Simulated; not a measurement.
# CHB (triplet): wave-function methods side by side at distance B1–C2 = 2.483 Å, cc-pVDZ, part 2 of 2

Gaussian basis; cc-pVDZ, core rule «outside noble gas», up to 2 orbitals frozen. The steps go on from the part before.

## 8. CCSDT(Q) on UHF

Input file in.yaml:

```yaml
crystal:
  periodic: [false, false, false]
  atoms:
    - {symbol: B, position_ang: [0.000000, 0.000000, 2.012267]}
    - {symbol: C, position_ang: [0.000000, 0.000000, -0.470733]}
    - {symbol: H, position_ang: [0.000000, 0.000000, -1.541535]}
basis:
  gaussian: {orbitals: cc-pVDZ}
magnetization: {spin_polarized: true, initial_magnetization: 2}
correlation: {method: ccsdt_q, electrons: outside_noble_gas}
```

The run is started by

```console
$ dft run in.yaml --threads 1 --pin off --events-out ev --progress --plain --max-ram 2393MiB
```

The log of the run, shortened:

```text
Functional definition: HF
  name "HF"
  cite "Fock, Z. Phys. 61, 126 (1930) doi:10.1007/BF01340294"
  parent pbe
[...]
574 factors; integrals over basis functions are off by at most 2.0e-7 eV
[...]
mean field -1709.84963342 eV, -62.8358150507 hartree, gradient 3.5e-6 eV, S^2 2.576403; 22 other end points of the search recorded, 0 dependent functions left out
determinant -1709.84963342 eV, -62.8358150507 hartree, with singles and doubles -1714.45118088 eV, -63.0049188005 hartree
determinant -1709.12964426 eV, -62.8093559368 hartree, with singles and doubles -1712.90823014 eV, -62.9482164066 hartree
determinant -1709.08826855 eV, -62.8078354076 hartree, with singles and doubles -1713.92625264 eV, -62.9856280437 hartree
determinant -1709.05118273 eV, -62.8064725287 hartree, with singles and doubles -1714.03844357 eV, -62.9897509841 hartree
[...]
determinant -1709.08826855 eV, -62.8078354076 hartree, with singles and doubles -1714.22505369 eV, -62.9966087796 hartree
determinant -1709.05118273 eV, -62.8064725287 hartree, with singles and doubles -1714.25635351 eV, -62.9977590266 hartree
determinant -1708.88754499 eV, -62.8004589528 hartree, with singles and doubles -1714.34824777 eV, -63.0011360785 hartree
determinant -1708.86518503 eV, -62.7996372394 hartree, with singles and doubles -1714.35064440 eV, -63.0012241532 hartree
2 core orbitals not correlated: weight in the atoms' cores, before any rotation towards them, 1.000 or more for the frozen orbitals, at most 0.000 for the correlated occupied ones
reference -1709.84963342 eV, -62.8358150507 hartree; 5, 3 occupied and 26, 28 virtual orbitals, 574 factors
second order -3.15873734 eV of doubles, -0.00000000 eV of singles
cycle   1  -3.85160171 eV  change   -6.9e-1 eV  update   9.5e-2
[...]
cycle  29  -4.96828768 eV  change   -4.6e-7 eV  update   4.0e-7
perturbative correction -0.04603950 eV, -0.0016919204 hartree
Total energy: -1714.86396061 eV, -63.0200881757 hartree
```

Run time: 9 s. Hardware: 1 thread of Arm Neoverse V2, shared host.

From the report: ⟨S²⟩ of the determinant 2.576 (pure triplet: 2.00); correlation -5.0143 eV; T1 0.118; largest double amplitude 0.18. The determinant is far from a pure spin state, so its energy mixes those of several spin states (harmless only where they are near-degenerate, as at dissociation).

## 9. CASSCF and MRCISD+Q, 4 electrons in 4 orbitals

Edit in.yaml of step 8 so:

```diff
@@ -8,3 +8,3 @@
   gaussian: {orbitals: cc-pVDZ}
-magnetization: {spin_polarized: true, initial_magnetization: 2}
-correlation: {method: ccsdt_q, electrons: outside_noble_gas}
+magnetization: {spin_polarized: false, initial_magnetization: 2}
+correlation: {method: fic_mrcisd_q, electrons: outside_noble_gas, active_space: {window: {electrons: 4, orbitals: 4}}}
```

Launched as before.

The log of the run, shortened:

```text
Functional definition: HF
  name "HF"
  cite "Fock, Z. Phys. 61, 126 (1930) doi:10.1007/BF01340294"
  parent pbe
[...]
310 factors; integrals over basis functions are off by at most 7.3e-4 eV
[...]
mean field -1708.92838471 eV, -62.8019597849 hartree, gradient 5.5e-7 eV, S^2 2.000000; 12 other end points of the search recorded, 0 dependent functions left out
reference -1708.92838471 eV, -62.8019597849 hartree; 7, 5 occupied and 26, 28 virtual orbitals, 310 factors
state -1710.17089841 eV, -62.8476213213 hartree
contracted CI cycle   1: correlation 0.00000000 eV, 0.0000000000 hartree, residual 1.47e1 eV
contracted CI cycle   2: correlation -3.81303976 eV, -0.1401266268 hartree, residual 2.81e0 eV
contracted CI cycle   3: correlation -4.00660188 eV, -0.1472399033 hartree, residual 9.84e-1 eV
contracted CI cycle   4: correlation -4.03074299 eV, -0.1481270726 hartree, residual 3.26e-1 eV
[...]
contracted CI cycle   9: correlation -4.06203495 eV, -0.1492770310 hartree, residual 7.21e-3 eV
contracted CI cycle  10: correlation -4.06203616 eV, -0.1492770754 hartree, residual 3.16e-3 eV
contracted CI cycle  11: correlation -4.06203643 eV, -0.1492770854 hartree, residual 1.56e-3 eV
contracted CI cycle  12: correlation -4.06203650 eV, -0.1492770879 hartree, residual 8.11e-4 eV
contracted CI cycle  13: correlation -4.06203651 eV, -0.1492770885 hartree, residual 3.46e-4 eV
state -1709.34851764 eV, -62.8173993852 hartree; corrected -1713.85447503 eV, -62.9829902650 hartree
state -1709.51984890 eV, -62.8236956929 hartree; corrected -1714.66913867 eV, -63.0129286016 hartree
the orbitals are reached from a further start. From the first start the search ends at -1710.17078855 eV, -62.8476172840 hartree
WARN: the results are in doubt because another end's mean lies 0.651 eV lower, and its corrected mean 0.008 eV higher
Total energy: -1714.66913867 eV, -63.0129286016 hartree
In doubt: another end's mean lies 0.651 eV lower, and its corrected mean 0.008 eV higher
```

Run time: 1.4 s. Hardware: 1 thread of Arm Neoverse V2, shared host.

From the report: 8 determinants; active occupations 1.92, 1.00, 1.00, 0.08. The program marks this result as in doubt; its last lines say why.

## 10. CASSCF and NEVPT2, 4 electrons in 4 orbitals

Edit in.yaml of step 9 so:

```diff
@@ -9,2 +9,2 @@
 magnetization: {spin_polarized: false, initial_magnetization: 2}
-correlation: {method: fic_mrcisd_q, electrons: outside_noble_gas, active_space: {window: {electrons: 4, orbitals: 4}}}
+correlation: {method: sc_nevpt2, electrons: outside_noble_gas, active_space: {window: {electrons: 4, orbitals: 4}}}
```

Launched as before.

The log of the run, shortened:

```text
Functional definition: HF
  name "HF"
  cite "Fock, Z. Phys. 61, 126 (1930) doi:10.1007/BF01340294"
  parent pbe
[...]
310 factors; integrals over basis functions are off by at most 7.3e-4 eV
[...]
mean field -1708.92838471 eV, -62.8019597849 hartree, gradient 5.5e-7 eV, S^2 2.000000; 12 other end points of the search recorded, 0 dependent functions left out
reference -1708.92838471 eV, -62.8019597849 hartree; 7, 5 occupied and 26, 28 virtual orbitals, 310 factors
state -1710.17089841 eV, -62.8476213213 hartree
state -1710.17089841 eV, -62.8476213213 hartree; corrected -1713.39386652 eV, -62.9660632146 hartree
state -1709.51984890 eV, -62.8236956929 hartree
state -1709.51984890 eV, -62.8236956929 hartree; corrected -1713.23008619 eV, -62.9600443986 hartree
state -1710.17089841 eV, -62.8476213213 hartree; corrected -1713.39386652 eV, -62.9660632146 hartree
state -1709.34851764 eV, -62.8173993852 hartree
state -1709.34851764 eV, -62.8173993852 hartree; corrected -1712.51372083 eV, -62.9337184571 hartree
state -1710.17089841 eV, -62.8476213213 hartree; corrected -1713.39386652 eV, -62.9660632146 hartree
Total energy: -1713.39386652 eV, -62.9660632146 hartree
```

Run time: 0.69 s. Hardware: 1 thread of Arm Neoverse V2, shared host.

From the report: 10 determinants; active occupations 1.77, 1.00, 1.00, 0.23.

## 11. CASSCF and MRCISD+Q, 8 electrons in 9 orbitals

Edit in.yaml of step 10 so:

```diff
@@ -9,2 +9,2 @@
 magnetization: {spin_polarized: false, initial_magnetization: 2}
-correlation: {method: sc_nevpt2, electrons: outside_noble_gas, active_space: {window: {electrons: 4, orbitals: 4}}}
+correlation: {method: fic_mrcisd_q, electrons: outside_noble_gas, active_space: {window: {electrons: 8, orbitals: 9}, shells: [{species: B, l: s, shell: 2}, {species: B, l: p, shell: 2}, {species: C, l: s, shell: 2}, {species: C, l: p, shell: 2}, {species: H, l: s, shell: 1}]}}
```

Launched as before.

The log of the run, shortened:

```text
Functional definition: HF
  name "HF"
  cite "Fock, Z. Phys. 61, 126 (1930) doi:10.1007/BF01340294"
  parent pbe
[...]
574 factors; integrals over basis functions are off by at most 2.0e-7 eV
[...]
mean field -1708.92839809 eV, -62.8019602764 hartree, gradient 5.7e-7 eV, S^2 2.000000; 12 other end points of the search recorded, 0 dependent functions left out
reference -1708.92839809 eV, -62.8019602764 hartree; 7, 5 occupied and 26, 28 virtual orbitals, 574 factors
state -1712.00918416 eV, -62.9151770765 hartree
contracted CI cycle   1: correlation 0.00000000 eV, 0.0000000000 hartree, residual 1.27e1 eV
contracted CI cycle   2: correlation -2.56293345 eV, -0.0941860671 hartree, residual 2.53e0 eV
contracted CI cycle   3: correlation -2.65817489 eV, -0.0976861256 hartree, residual 5.22e-1 eV
contracted CI cycle   4: correlation -2.66252952 eV, -0.0978461550 hartree, residual 1.24e-1 eV
contracted CI cycle   5: correlation -2.66276579 eV, -0.0978548379 hartree, residual 3.16e-2 eV
contracted CI cycle   6: correlation -2.66278078 eV, -0.0978553886 hartree, residual 7.08e-3 eV
contracted CI cycle   7: correlation -2.66278152 eV, -0.0978554158 hartree, residual 1.66e-3 eV
contracted CI cycle   8: correlation -2.66278156 eV, -0.0978554173 hartree, residual 3.92e-4 eV
state -1712.00918416 eV, -62.9151770765 hartree; corrected -1714.80923753 eV, -63.0180771398 hartree
Total energy: -1714.80923753 eV, -63.0180771398 hartree
Checks for a lower state left out: starts, orbital_swaps
```

Wall time 3.7 s (1 thread of Arm Neoverse V2, shared host); peak memory 0.33 GiB.

From the report: 3,880 determinants; active occupations 1.98, 1.91, 1.81, 0.98, 0.98, 0.17, 0.08, 0.08, 0.02.

## 12. CASSCF and NEVPT2, 8 electrons in 9 orbitals

Input file in.yaml:

```yaml
crystal:
  periodic: [false, false, false]
  atoms:
    - {symbol: B, position_ang: [0.000000, 0.000000, 2.012267]}
    - {symbol: C, position_ang: [0.000000, 0.000000, -0.470733]}
    - {symbol: H, position_ang: [0.000000, 0.000000, -1.541535]}
basis:
  gaussian: {orbitals: cc-pVDZ}
magnetization: {spin_polarized: false, initial_magnetization: 2}
correlation: {method: sc_nevpt2, electrons: outside_noble_gas, active_space: {window: {electrons: 8, orbitals: 9}, shells: [{species: B, l: s, shell: 2}, {species: B, l: p, shell: 2}, {species: C, l: s, shell: 2}, {species: C, l: p, shell: 2}, {species: H, l: s, shell: 1}]}}
```

Launched as before.

The log of the run, shortened:

```text
Functional definition: HF
  name "HF"
  cite "Fock, Z. Phys. 61, 126 (1930) doi:10.1007/BF01340294"
  parent pbe
[...]
574 factors; integrals over basis functions are off by at most 2.0e-7 eV
[...]
mean field -1708.92839809 eV, -62.8019602764 hartree, gradient 5.7e-7 eV, S^2 2.000000; 12 other end points of the search recorded, 0 dependent functions left out
reference -1708.92839809 eV, -62.8019602764 hartree; 7, 5 occupied and 26, 28 virtual orbitals, 574 factors
state -1712.00918416 eV, -62.9151770765 hartree
state -1712.00918416 eV, -62.9151770765 hartree; corrected -1714.15282010 eV, -62.9939542443 hartree
Total energy: -1714.15282010 eV, -62.9939542443 hartree
Checks for a lower state left out: starts, orbital_swaps
```

Run time: 2.5 s. Hardware: 1 thread of Arm Neoverse V2, shared host.

From the report: 3,880 determinants; active occupations 1.98, 1.91, 1.81, 0.98, 0.98, 0.17, 0.08, 0.08, 0.02.

## 13. Natural occupations

Natural occupations of the CASSCF valence state about the gap (report; correlated orbitals 1 to 9): 1.977, 1.905, 1.813, 0.976, 0.976, 0.173, 0.079, 0.079, 0.021. The count of effectively unpaired electrons, Σ n²(2 − n)², is 2.30; a single determinant of this spin has 2.

## 14. All levels against the top one

No level here is safe as a reference; RCCSDT(Q) serves as a yardstick only. Rows without a time come out of other runs: HF, MP2 and CCSD of CCSD(T), CCSDT of CCSDT(Q), CASSCF and MRCISD of the multireference runs.

Differences are taken before rounding.

```csv
method,energy from the lowest RHF (kJ/mol),from RCCSDT(Q) (kJ/mol),time
RHF,0.0,+570.2,
UHF,-88.9,+481.3,
RMP2,-409.6,+160.6,
UMP2,-393.7,+176.5,
CISD,-489.4,+80.8,1 s
RCCSD,-531.1,+39.0,
UCCSD,-536.1,+34.1,
RCCSD(T),-557.7,+12.5,2.2 s
UCCSD(T),-555.2,+15.0,3.3 s
BCCD(T),-555.2,+15.0,2.5 s
RCCSDT,-565.8,+4.3,
UCCSDT,-568.3,+1.9,
RCCSDT(Q),-570.2,0,8 s
UCCSDT(Q),-572.7,-2.5,9 s
CASSCF pair,-119.9,+450.3,
NEVPT2 pair,-430.9,+139.3,0.69 s
CASSCF valence,-297.3,+272.9,
NEVPT2 valence,-504.1,+66.1,2.5 s
MRCISD valence,-554.2,+16.0,
MRCISD+Q valence,-567.4,+2.7,3.7 s
```

Among the levels timed on like hardware and quicker than the yardstick, those that no quicker one beats, quickest first: NEVPT2 pair (0.69 s, +139.3 kJ/mol); CISD (1 s, +80.8 kJ/mol); RCCSD(T) (2.2 s, +12.5 kJ/mol); MRCISD+Q valence (3.7 s, +2.7 kJ/mol).

Not comparable, so not listed: CASSCF and MRCISD+Q, 4 electrons in 4 orbitals (they don't share determinant, frozen orbitals or solution with the rows shown, or repeat one).

## 15. What came out

This closing draws on all 2 parts.

| quantity | value |
| --- | --- |
| RCCSDT(Q) below the RHF energy | -5.9092 eV |
| RMP2 from RCCSDT(Q) | +160.6 kJ/mol |
| UMP2 from RCCSDT(Q) | +176.5 kJ/mol |
| RCCSD from RCCSDT(Q) | +39.0 kJ/mol |
| RCCSD(T) from RCCSDT(Q) | +12.5 kJ/mol |
| UCCSD(T) from RCCSDT(Q) | +15.0 kJ/mol |
| UCCSDT(Q) from RCCSDT(Q) | -2.5 kJ/mol |
| NEVPT2 pair from RCCSDT(Q) | +139.3 kJ/mol |
| NEVPT2 valence from RCCSDT(Q) | +66.1 kJ/mol |
| MRCISD+Q valence from RCCSDT(Q) | +2.7 kJ/mol |
| T1 diagnostic | 0.065 |
| effectively unpaired electrons | 2.30 |

**Reading.** RCCSD(T) misses by +12.5 kJ/mol, 2.2 % of the correlation energy. CCSD(T) misses by +12.5 kJ/mol on the restricted determinant and by +15.0 kJ/mol on the unrestricted one; the two need not hold the same state or core. The occupations show some static correlation. Warnings: spin contamination; large T1 diagnostic.
